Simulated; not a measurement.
# AlCO (quartet): SPW92, PBE, r2SCAN, PBE0, B3LYP over vertical spin and charge gaps and displaced geometries, cc-pVDZ, part 2 of 3

Gaussian basis; cc-pVDZ, all electrons in the functionals.

## (17) r2SCAN, displaced geometry v2

The input, in.yaml:

```yaml
crystal:
  periodic: [false, false, false]
  atoms:
    - {symbol: Al, position_ang: [0.084376, 0.005225, 1.612198]}
    - {symbol: C, position_ang: [-0.080498, 0.013599, -0.222809]}
    - {symbol: O, position_ang: [-0.003878, -0.018825, -1.389389]}
basis:
  gaussian: {orbitals: cc-pVDZ}
magnetization: {spin_polarized: true, initial_magnetization: 3}
hamiltonian: {xc: {name: r2SCAN}}
output: {forces: true}
```

The run is started by

```
dft run in.yaml --threads 1 --pin off --events-out ev --progress --plain --max-ram 2393MiB
```

What it wrote:

```text
Functional definition: r2SCAN
  name "r2SCAN"
  cite "Furness, Kaplan, Ning, Perdew & Sun, J. Phys. Chem. Lett. 11, 8208 (2020) doi:10.1021/acs.jpclett.0c02405"
  cite "Furness, Kaplan, Ning, Perdew & Sun, J. Phys. Chem. Lett. 11, 9248 (2020) doi:10.1021/acs.jpclett.0c03077"
  parent r2scan
  parameter k0 = 0.174
  parameter k1 = 0.065
  parameter a1 = 4.9479
  exchange = r2scan_x(k0 = k0, k1 = k1, a1 = a1)
  correlation = r2scan_c
568 factors; their error is unknown
mean field evaluation 1: about -9666.8983 eV, gradient 3.5e1 eV
mean field evaluation 2: about -9514.3613 eV, gradient 1.4e2 eV
mean field evaluation 4: about -9673.5938 eV, gradient 2.4e1 eV
mean field evaluation 8: about -9675.7371 eV, gradient 4.0e-2 eV
mean field evaluation 16: about -9675.7075 eV, gradient 2.1e-5 eV
mean field -9675.70748683 eV, -355.5756917110 hartree, gradient 2.5e-5 eV, S^2 3.752286; 0 other end points of the search recorded, 0 dependent functions left out
the calculation of the forces begins
reference -9675.70749864 eV, -355.5756921447 hartree; 15, 12 occupied and 31, 34 virtual orbitals, 568 factors
Total energy: -9675.70749864 eV, -355.5756921447 hartree
Atom 0 at     0.084376     0.005225     1.612198 Å, force    -0.144244     0.038803     0.622293 eV/Å
Atom 1 at    -0.080498     0.013599    -0.222809 Å, force     0.437960    -0.095365    -0.300620 eV/Å
Atom 2 at    -0.003878    -0.018825    -1.389389 Å, force    -0.293716     0.056562    -0.321673 eV/Å
Dipole moment:     0.037343    -0.001441     0.447876 e Å
```

Run time: 2.6 s. Hardware: 1 thread of Arm Neoverse V2, shared host.

From the report: ⟨S²⟩ of the determinant 3.752 (pure quartet: 3.75).

From charge 0, quartet: +0.5 kcal/mol.

## (18) PBE0, charge 0, quartet

The input, in.yaml:

```yaml
crystal:
  periodic: [false, false, false]
  atoms:
    - {symbol: Al, position_ang: [0.000000, 0.000000, 1.617200]}
    - {symbol: C, position_ang: [0.000000, 0.000000, -0.229400]}
    - {symbol: O, position_ang: [0.000000, 0.000000, -1.387800]}
basis:
  gaussian: {orbitals: cc-pVDZ}
magnetization: {spin_polarized: true, initial_magnetization: 3}
hamiltonian: {xc: {name: PBE0}}
output: {orbitals: {seedname: orbitals}}
```

Same command.

What it wrote (excerpt; [...] marks lines left out):

```text
Functional definition: PBE0
  name "PBE0"
  cite "Adamo & Barone, J. Chem. Phys. 110, 6158 (1999) doi:10.1063/1.478522"
  cite "Perdew, Burke & Ernzerhof, Phys. Rev. Lett. 77, 3865 (1996) doi:10.1103/PhysRevLett.77.3865"
  parent pbe
[...]
444 factors; integrals over basis functions are off by at most 1.3e-3 eV
[...]
mean field -9671.28682811 eV, -355.4132354995 hartree, gradient 8.6e-5 eV, S^2 3.752395; 0 other end points of the search recorded, 0 dependent functions left out
reference -9671.28685202 eV, -355.4132363781 hartree; 15, 12 occupied and 31, 34 virtual orbitals, 444 factors
Total energy: -9671.28685202 eV, -355.4132363781 hartree
```

Run time: 1.2 s. Hardware: 1 thread of Arm Neoverse V2, shared host.

From the report: ⟨S²⟩ of the determinant 3.752 (pure quartet: 3.75).

## (19) PBE0, charge 0, doublet

in.yaml, as its differences from that of step 18:

```diff
@@ -8,4 +8,4 @@
   gaussian: {orbitals: cc-pVDZ}
-magnetization: {spin_polarized: true, initial_magnetization: 3}
+magnetization: {spin_polarized: true, initial_magnetization: 1}
 hamiltonian: {xc: {name: PBE0}}
-output: {orbitals: {seedname: orbitals}}
+output: {forces: true, orbitals: {seedname: orbitals}}
```

Same command.

What it wrote:

```text
Functional definition: PBE0
  name "PBE0"
  cite "Adamo & Barone, J. Chem. Phys. 110, 6158 (1999) doi:10.1063/1.478522"
  cite "Perdew, Burke & Ernzerhof, Phys. Rev. Lett. 77, 3865 (1996) doi:10.1103/PhysRevLett.77.3865"
  parent pbe
  parameter a = 0.25
  parameter kappa = 0.804
  parameter beta = 0.06672455060314922
  exchange = (1 - a)*pbe_x(kappa = kappa, mu = beta*pi^2/3) + a*exact_x
  correlation = pbe_c(beta = beta)
444 factors; integrals over basis functions are off by at most 1.3e-3 eV
mean field evaluation 1: about -9670.4237 eV, gradient 1.9e1 eV
mean field evaluation 2: about -9667.4327 eV, gradient 3.4e1 eV
mean field evaluation 4: about -9672.1455 eV, gradient 1.3e0 eV
mean field evaluation 8: about -9672.2510 eV, gradient 3.7e-2 eV
mean field evaluation 16: about -9672.2511 eV, gradient 7.6e-5 eV
mean field -9672.25107710 eV, -355.4486709960 hartree, gradient 6.5e-6 eV, S^2 0.754629; 1 other end points of the search recorded, 0 dependent functions left out
the calculation of the forces begins
reference -9672.25109809 eV, -355.4486717676 hartree; 14, 13 occupied and 32, 33 virtual orbitals, 444 factors
Total energy: -9672.25109809 eV, -355.4486717676 hartree
Atom 0 at     0.000000     0.000000     1.617200 Å, force    -0.000000    -0.000000     3.480291 eV/Å
Atom 1 at     0.000000     0.000000    -0.229400 Å, force     0.000000     0.000000    -3.153310 eV/Å
Atom 2 at     0.000000     0.000000    -1.387800 Å, force    -0.000000    -0.000000    -0.326981 eV/Å
Dipole moment:    -0.000000    -0.000000    -0.143318 e Å
```

It took 2.2 s on 1 thread of Arm Neoverse V2, shared host.

From the report: ⟨S²⟩ of the determinant 0.755 (pure doublet: 0.75).

From charge 0, quartet: -22.2 kcal/mol.

## (20) PBE0, charge 0, sextet

in.yaml, as its differences from that of step 19:

```diff
@@ -8,4 +8,4 @@
   gaussian: {orbitals: cc-pVDZ}
-magnetization: {spin_polarized: true, initial_magnetization: 1}
+magnetization: {spin_polarized: true, initial_magnetization: 5}
 hamiltonian: {xc: {name: PBE0}}
-output: {forces: true, orbitals: {seedname: orbitals}}
+output: {orbitals: {seedname: orbitals}}
```

The command is unchanged.

What it wrote (excerpt; [...] marks lines left out):

```text
Functional definition: PBE0
  name "PBE0"
  cite "Adamo & Barone, J. Chem. Phys. 110, 6158 (1999) doi:10.1063/1.478522"
  cite "Perdew, Burke & Ernzerhof, Phys. Rev. Lett. 77, 3865 (1996) doi:10.1103/PhysRevLett.77.3865"
  parent pbe
[...]
444 factors; integrals over basis functions are off by at most 1.3e-3 eV
[...]
mean field -9663.14855099 eV, -355.1141593316 hartree, gradient 6.3e-6 eV, S^2 8.756728; 2 other end points of the search recorded, 0 dependent functions left out
reference -9663.14857431 eV, -355.1141601886 hartree; 16, 11 occupied and 30, 35 virtual orbitals, 444 factors
Total energy: -9663.14857431 eV, -355.1141601886 hartree
```

It took 1.9 s on 1 thread of Arm Neoverse V2, shared host.

From the report: ⟨S²⟩ of the determinant 8.757 (pure sextet: 8.75).

From charge 0, quartet: +187.7 kcal/mol.

## (21) PBE0, charge 1, triplet

in.yaml, as its differences from that of step 20:

```diff
@@ -8,4 +8,5 @@
   gaussian: {orbitals: cc-pVDZ}
-magnetization: {spin_polarized: true, initial_magnetization: 5}
+total_charge: 1
+magnetization: {spin_polarized: true, initial_magnetization: 2}
 hamiltonian: {xc: {name: PBE0}}
-output: {orbitals: {seedname: orbitals}}
+output: {forces: true, orbitals: {seedname: orbitals}}
```

The command is unchanged.

What it wrote:

```text
Functional definition: PBE0
  name "PBE0"
  cite "Adamo & Barone, J. Chem. Phys. 110, 6158 (1999) doi:10.1063/1.478522"
  cite "Perdew, Burke & Ernzerhof, Phys. Rev. Lett. 77, 3865 (1996) doi:10.1103/PhysRevLett.77.3865"
  parent pbe
  parameter a = 0.25
  parameter kappa = 0.804
  parameter beta = 0.06672455060314922
  exchange = (1 - a)*pbe_x(kappa = kappa, mu = beta*pi^2/3) + a*exact_x
  correlation = pbe_c(beta = beta)
444 factors; integrals over basis functions are off by at most 1.3e-3 eV
mean field evaluation 1: about -9633.7903 eV, gradient 6.4e1 eV
mean field evaluation 2: about -9298.6929 eV, gradient 1.6e2 eV
mean field evaluation 4: about -9656.8710 eV, gradient 4.3e1 eV
mean field evaluation 8: about -9663.6107 eV, gradient 3.0e-1 eV
mean field evaluation 16: about -9663.7164 eV, gradient 2.3e-3 eV
mean field evaluation 32: about -9660.3684 eV, gradient 2.6e-5 eV
mean field -9663.71640529 eV, -355.1350275920 hartree, gradient 5.5e-5 eV, S^2 2.001636; 2 other end points of the search recorded, 0 dependent functions left out
the calculation of the forces begins
reference -9663.71643009 eV, -355.1350285035 hartree; 14, 12 occupied and 32, 34 virtual orbitals, 444 factors
Total energy: -9663.71643009 eV, -355.1350285035 hartree
Atom 0 at     0.000000     0.000000     1.617200 Å, force    -0.000000    -0.000000     1.750951 eV/Å
Atom 1 at     0.000000     0.000000    -0.229400 Å, force     0.000000     0.000000    -3.674793 eV/Å
Atom 2 at     0.000000     0.000000    -1.387800 Å, force    -0.000000    -0.000000     1.923842 eV/Å
Dipole moment:    -0.000000    -0.000000     1.053871 e Å
```

Wall time 2.8 s (1 thread of Arm Neoverse V2, shared host).

From the report: ⟨S²⟩ of the determinant 2.002 (pure triplet: 2.00).

From charge 0, quartet: +174.6 kcal/mol.

## (22) PBE0, charge 1, quintet

in.yaml, as its differences from that of step 21:

```diff
@@ -9,3 +9,3 @@
 total_charge: 1
-magnetization: {spin_polarized: true, initial_magnetization: 2}
+magnetization: {spin_polarized: true, initial_magnetization: 4}
 hamiltonian: {xc: {name: PBE0}}
```

The command is unchanged.

What it wrote:

```text
Functional definition: PBE0
  name "PBE0"
  cite "Adamo & Barone, J. Chem. Phys. 110, 6158 (1999) doi:10.1063/1.478522"
  cite "Perdew, Burke & Ernzerhof, Phys. Rev. Lett. 77, 3865 (1996) doi:10.1103/PhysRevLett.77.3865"
  parent pbe
  parameter a = 0.25
  parameter kappa = 0.804
  parameter beta = 0.06672455060314922
  exchange = (1 - a)*pbe_x(kappa = kappa, mu = beta*pi^2/3) + a*exact_x
  correlation = pbe_c(beta = beta)
444 factors; integrals over basis functions are off by at most 1.3e-3 eV
mean field evaluation 1: about -9640.7043 eV, gradient 5.4e1 eV
mean field evaluation 2: about -9448.0021 eV, gradient 1.6e2 eV
mean field evaluation 4: about -9654.5994 eV, gradient 2.1e1 eV
mean field evaluation 8: about -9656.4037 eV, gradient 2.3e-1 eV
mean field evaluation 16: about -9656.5237 eV, gradient 5.2e-3 eV
mean field evaluation 32: about -9654.3655 eV, gradient 1.2e1 eV
mean field -9658.00811004 eV, -354.9252516110 hartree, gradient 1.2e-5 eV, S^2 6.005444; 3 other end points of the search recorded, 0 dependent functions left out
the calculation of the forces begins
reference -9658.00813529 eV, -354.9252525388 hartree; 15, 11 occupied and 31, 35 virtual orbitals, 444 factors
Total energy: -9658.00813529 eV, -354.9252525388 hartree
Atom 0 at     0.000000     0.000000     1.617200 Å, force     0.000000     0.000000    -0.109350 eV/Å
Atom 1 at     0.000000     0.000000    -0.229400 Å, force    -0.000000    -0.000000    16.068406 eV/Å
Atom 2 at     0.000000     0.000000    -1.387800 Å, force     0.000000     0.000000   -15.959055 eV/Å
Dipole moment:    -0.000000    -0.000000     0.748966 e Å
```

It took 3.1 s on 1 thread of Arm Neoverse V2, shared host.

From the report: ⟨S²⟩ of the determinant 6.005 (pure quintet: 6.00).

From charge 0, quartet: +306.2 kcal/mol.

## (23) PBE0, displaced geometry v1

The input, in.yaml:

```yaml
crystal:
  periodic: [false, false, false]
  atoms:
    - {symbol: Al, position_ang: [-0.015433, -0.009008, 1.638840]}
    - {symbol: C, position_ang: [-0.016266, -0.025151, -0.218913]}
    - {symbol: O, position_ang: [0.031698, 0.034159, -1.419927]}
basis:
  gaussian: {orbitals: cc-pVDZ}
magnetization: {spin_polarized: true, initial_magnetization: 3}
hamiltonian: {xc: {name: PBE0}}
output: {orbitals: {seedname: orbitals}}
```

Same command.

What it wrote (excerpt; [...] marks lines left out):

```text
Functional definition: PBE0
  name "PBE0"
  cite "Adamo & Barone, J. Chem. Phys. 110, 6158 (1999) doi:10.1063/1.478522"
  cite "Perdew, Burke & Ernzerhof, Phys. Rev. Lett. 77, 3865 (1996) doi:10.1103/PhysRevLett.77.3865"
  parent pbe
[...]
444 factors; integrals over basis functions are off by at most 1.2e-3 eV
[...]
mean field -9671.22013576 eV, -355.4107846007 hartree, gradient 2.4e-5 eV, S^2 3.752979; 0 other end points of the search recorded, 0 dependent functions left out
reference -9671.22015986 eV, -355.4107854863 hartree; 15, 12 occupied and 31, 34 virtual orbitals, 444 factors
Total energy: -9671.22015986 eV, -355.4107854863 hartree
```

It took 1.2 s on 1 thread of Arm Neoverse V2, shared host.

From the report: ⟨S²⟩ of the determinant 3.753 (pure quartet: 3.75).

From charge 0, quartet: +1.5 kcal/mol.

## (24) PBE0, displaced geometry v2

The input, in.yaml:

```yaml
crystal:
  periodic: [false, false, false]
  atoms:
    - {symbol: Al, position_ang: [0.084376, 0.005225, 1.612198]}
    - {symbol: C, position_ang: [-0.080498, 0.013599, -0.222809]}
    - {symbol: O, position_ang: [-0.003878, -0.018825, -1.389389]}
basis:
  gaussian: {orbitals: cc-pVDZ}
magnetization: {spin_polarized: true, initial_magnetization: 3}
hamiltonian: {xc: {name: PBE0}}
output: {forces: true, orbitals: {seedname: orbitals}}
```

Same command.

What it wrote:

```text
Functional definition: PBE0
  name "PBE0"
  cite "Adamo & Barone, J. Chem. Phys. 110, 6158 (1999) doi:10.1063/1.478522"
  cite "Perdew, Burke & Ernzerhof, Phys. Rev. Lett. 77, 3865 (1996) doi:10.1103/PhysRevLett.77.3865"
  parent pbe
  parameter a = 0.25
  parameter kappa = 0.804
  parameter beta = 0.06672455060314922
  exchange = (1 - a)*pbe_x(kappa = kappa, mu = beta*pi^2/3) + a*exact_x
  correlation = pbe_c(beta = beta)
444 factors; integrals over basis functions are off by at most 1.3e-3 eV
mean field evaluation 1: about -9663.6081 eV, gradient 3.2e1 eV
mean field evaluation 2: about -9594.1324 eV, gradient 1.0e2 eV
mean field evaluation 4: about -9670.3401 eV, gradient 1.4e1 eV
mean field evaluation 8: about -9671.2556 eV, gradient 4.4e-1 eV
mean field evaluation 16: about -9671.2568 eV, gradient 1.5e-4 eV
mean field -9671.25677931 eV, -355.4121312264 hartree, gradient 3.6e-5 eV, S^2 3.752634; 0 other end points of the search recorded, 0 dependent functions left out
the calculation of the forces begins
reference -9671.25680319 eV, -355.4121321039 hartree; 15, 12 occupied and 31, 34 virtual orbitals, 444 factors
Total energy: -9671.25680319 eV, -355.4121321039 hartree
Atom 0 at     0.084376     0.005225     1.612198 Å, force    -0.159774     0.039998     0.478230 eV/Å
Atom 1 at    -0.080498     0.013599    -0.222809 Å, force     0.499022    -0.114953    -0.787863 eV/Å
Atom 2 at    -0.003878    -0.018825    -1.389389 Å, force    -0.339247     0.074955     0.309633 eV/Å
Dipole moment:     0.036751    -0.001166     0.458639 e Å
```

It took 1.5 s on 1 thread of Arm Neoverse V2, shared host.

From the report: ⟨S²⟩ of the determinant 3.753 (pure quartet: 3.75).

From charge 0, quartet: +0.7 kcal/mol.

Orbitals, density, ELF and potential are computed afterwards from the orbital file.

Frontier orbitals at PBE0/cc-pVDZ (alpha spin), with the share of their density that lies nearest to each atom:

```tsv
orbital	energy (eV)	lies on
HOMO-1	-5.38	Al1 57 %; C2 28 %; O3 15 %
HOMO	-5.37	Al1 55 %; C2 30 %; O3 15 %
LUMO	-0.81	Al1 47 %; C2 38 %; O3 15 %
```

ELF in a plane through or near 3 of the atoms.

Values, 10 rows by 14 columns:
```
0.00 0.00 0.02 0.09 0.15 0.12 0.05 0.01 0.00 0.00 0.00 0.00 0.00 0.00
0.00 0.02 0.14 0.47 0.55 0.42 0.21 0.04 0.00 0.00 0.00 0.00 0.00 0.00
0.01 0.09 0.45 0.76 0.73 0.61 0.44 0.14 0.08 0.22 0.19 0.02 0.00 0.00
0.01 0.20 0.65 0.71 0.37 0.48 0.63 0.42 0.36 0.64 0.59 0.18 0.00 0.00
0.03 0.38 0.77 0.08 0.61 0.16 0.87 0.38 0.77 0.72 0.88 0.46 0.01 0.00
0.04 0.45 0.81 0.08 0.79 0.33 0.92 0.88 0.81 0.21 0.90 0.51 0.01 0.00
0.03 0.38 0.80 0.45 0.06 0.17 0.85 0.65 0.62 0.72 0.75 0.31 0.00 0.00
0.01 0.20 0.65 0.82 0.69 0.51 0.54 0.45 0.20 0.22 0.23 0.04 0.00 0.00
0.00 0.08 0.39 0.70 0.64 0.42 0.30 0.19 0.04 0.02 0.01 0.00 0.00 0.00
0.00 0.01 0.08 0.28 0.32 0.19 0.09 0.03 0.01 0.00 0.00 0.00 0.00 0.00
```
The map spans 8.4 Å across and 5.3 Å up, centred on the molecule. Atoms in the plane (x, y in Å): Al1 (-1.6, 0.0), C2 (0.2, -0.1), O3 (1.4, 0.0).

On the surface of density 0.002 e/bohr³ the electrostatic potential runs from -0.81 V near O3 to 1.74 V near Al1.

The spin density lies nearest to Al1 68 %; C2 21 %; O3 12 %.

## (25) B3LYP, charge 0, quartet

The input, in.yaml:

```yaml
crystal:
  periodic: [false, false, false]
  atoms:
    - {symbol: Al, position_ang: [0.000000, 0.000000, 1.617200]}
    - {symbol: C, position_ang: [0.000000, 0.000000, -0.229400]}
    - {symbol: O, position_ang: [0.000000, 0.000000, -1.387800]}
basis:
  gaussian: {orbitals: cc-pVDZ}
magnetization: {spin_polarized: true, initial_magnetization: 3}
hamiltonian: {xc: {name: B3LYP}}
```

Launched as before.

What it wrote (excerpt; [...] marks lines left out):

```text
Functional definition: B3LYP
  name "B3LYP"
  cite "Stephens, Devlin, Chabalowski & Frisch, J. Phys. Chem. 98, 11623 (1994) doi:10.1021/j100096a001"
  cite "Becke, Phys. Rev. A 38, 3098 (1988) doi:10.1103/PhysRevA.38.3098"
  cite "Lee, Yang & Parr, Phys. Rev. B 37, 785 (1988) doi:10.1103/PhysRevB.37.785"
  cite "Vosko, Wilk & Nusair, Can. J. Phys. 58, 1200 (1980) doi:10.1139/p80-159"
[...]
444 factors; integrals over basis functions are off by at most 1.3e-3 eV
[...]
mean field -9678.11628869 eV, -355.6642135467 hartree, gradient 6.8e-5 eV, S^2 3.751956; 0 other end points of the search recorded, 0 dependent functions left out
reference -9678.11646287 eV, -355.6642199477 hartree; 15, 12 occupied and 31, 34 virtual orbitals, 444 factors
Total energy: -9678.11646287 eV, -355.6642199477 hartree
```

It took 1.1 s on 1 thread of Arm Neoverse V2, shared host.

From the report: ⟨S²⟩ of the determinant 3.752 (pure quartet: 3.75).

## (26) B3LYP, charge 0, doublet

in.yaml, as its differences from that of step 25:

```diff
@@ -8,3 +8,3 @@
   gaussian: {orbitals: cc-pVDZ}
-magnetization: {spin_polarized: true, initial_magnetization: 3}
+magnetization: {spin_polarized: true, initial_magnetization: 1}
 hamiltonian: {xc: {name: B3LYP}}
```

The command is unchanged.

What it wrote (excerpt; [...] marks lines left out):

```text
Functional definition: B3LYP
  name "B3LYP"
  cite "Stephens, Devlin, Chabalowski & Frisch, J. Phys. Chem. 98, 11623 (1994) doi:10.1021/j100096a001"
  cite "Becke, Phys. Rev. A 38, 3098 (1988) doi:10.1103/PhysRevA.38.3098"
  cite "Lee, Yang & Parr, Phys. Rev. B 37, 785 (1988) doi:10.1103/PhysRevB.37.785"
  cite "Vosko, Wilk & Nusair, Can. J. Phys. 58, 1200 (1980) doi:10.1139/p80-159"
[...]
444 factors; integrals over basis functions are off by at most 1.3e-3 eV
[...]
mean field -9679.36917375 eV, -355.7102562233 hartree, gradient 2.9e-5 eV, S^2 0.753004; 3 other end points of the search recorded, 0 dependent functions left out
reference -9679.36934638 eV, -355.7102625673 hartree; 14, 13 occupied and 32, 33 virtual orbitals, 444 factors
Total energy: -9679.36934638 eV, -355.7102625673 hartree
```

It took 2.5 s on 1 thread of Arm Neoverse V2, shared host.

From the report: ⟨S²⟩ of the determinant 0.753 (pure doublet: 0.75).

From charge 0, quartet: -28.9 kcal/mol.

## (27) B3LYP, charge 0, sextet

in.yaml, as its differences from that of step 26:

```diff
@@ -8,3 +8,3 @@
   gaussian: {orbitals: cc-pVDZ}
-magnetization: {spin_polarized: true, initial_magnetization: 1}
+magnetization: {spin_polarized: true, initial_magnetization: 5}
 hamiltonian: {xc: {name: B3LYP}}
```

Same command.

What it wrote (excerpt; [...] marks lines left out):

```text
Functional definition: B3LYP
  name "B3LYP"
  cite "Stephens, Devlin, Chabalowski & Frisch, J. Phys. Chem. 98, 11623 (1994) doi:10.1021/j100096a001"
  cite "Becke, Phys. Rev. A 38, 3098 (1988) doi:10.1103/PhysRevA.38.3098"
  cite "Lee, Yang & Parr, Phys. Rev. B 37, 785 (1988) doi:10.1103/PhysRevB.37.785"
  cite "Vosko, Wilk & Nusair, Can. J. Phys. 58, 1200 (1980) doi:10.1139/p80-159"
[...]
444 factors; integrals over basis functions are off by at most 1.3e-3 eV
[...]
mean field -9669.78857995 eV, -355.3581758951 hartree, gradient 7.2e-6 eV, S^2 8.755813; 6 other end points of the search recorded, 0 dependent functions left out
reference -9669.78875523 eV, -355.3581823364 hartree; 16, 11 occupied and 30, 35 virtual orbitals, 444 factors
Total energy: -9669.78875523 eV, -355.3581823364 hartree
```

Run time: 4.5 s. Hardware: 1 thread of Arm Neoverse V2, shared host.

From the report: ⟨S²⟩ of the determinant 8.756 (pure sextet: 8.75).

From charge 0, quartet: +192.0 kcal/mol.

## (28) B3LYP, charge 1, triplet

in.yaml, as its differences from that of step 27:

```diff
@@ -8,3 +8,4 @@
   gaussian: {orbitals: cc-pVDZ}
-magnetization: {spin_polarized: true, initial_magnetization: 5}
+total_charge: 1
+magnetization: {spin_polarized: true, initial_magnetization: 2}
 hamiltonian: {xc: {name: B3LYP}}
```

Same command.

What it wrote (excerpt; [...] marks lines left out):

```text
Functional definition: B3LYP
  name "B3LYP"
  cite "Stephens, Devlin, Chabalowski & Frisch, J. Phys. Chem. 98, 11623 (1994) doi:10.1021/j100096a001"
  cite "Becke, Phys. Rev. A 38, 3098 (1988) doi:10.1103/PhysRevA.38.3098"
  cite "Lee, Yang & Parr, Phys. Rev. B 37, 785 (1988) doi:10.1103/PhysRevB.37.785"
  cite "Vosko, Wilk & Nusair, Can. J. Phys. 58, 1200 (1980) doi:10.1139/p80-159"
[...]
444 factors; integrals over basis functions are off by at most 1.3e-3 eV
[...]
mean field -9670.68072387 eV, -355.3909615794 hartree, gradient 2.7e-5 eV, S^2 2.001403; 4 other end points of the search recorded, 0 dependent functions left out
reference -9670.68090230 eV, -355.3909681365 hartree; 14, 12 occupied and 32, 34 virtual orbitals, 444 factors
Total energy: -9670.68090230 eV, -355.3909681365 hartree
```

Wall time 2.9 s (1 thread of Arm Neoverse V2, shared host).

From the report: ⟨S²⟩ of the determinant 2.001 (pure triplet: 2.00).

From charge 0, quartet: +171.5 kcal/mol.

[end of part 2 of 3]
